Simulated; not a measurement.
Results of HSE06 (plane waves, PAW) for diamond-structure Ge.

Numerical settings: plane-wave cutoff 500 eV, 12×12×12 k mesh, Fermi–Dirac smearing 0.05 eV, scalar-relativistic PAW data made under PBE.

The cell is the one relaxed with r²SCAN: a = b = c = 5.675 Å, α = β = γ = 90.00°.

**Question.** Predict the band gap.

**Answer.** 
- band gap: 0.74 eV (on the SCF k mesh)

Measured, for comparison: band gap 0.79 eV (measured zero-point renormalisation of 52 meV added back; as tabulated in Miglio et al. (2020), arXiv:2011.12765).

Note: cell and atoms aren't relaxed at this level (pressure 0.4 GPa).

Spin–orbit coupling is not included.

It cost roughly 11 core-minutes of CPU time.
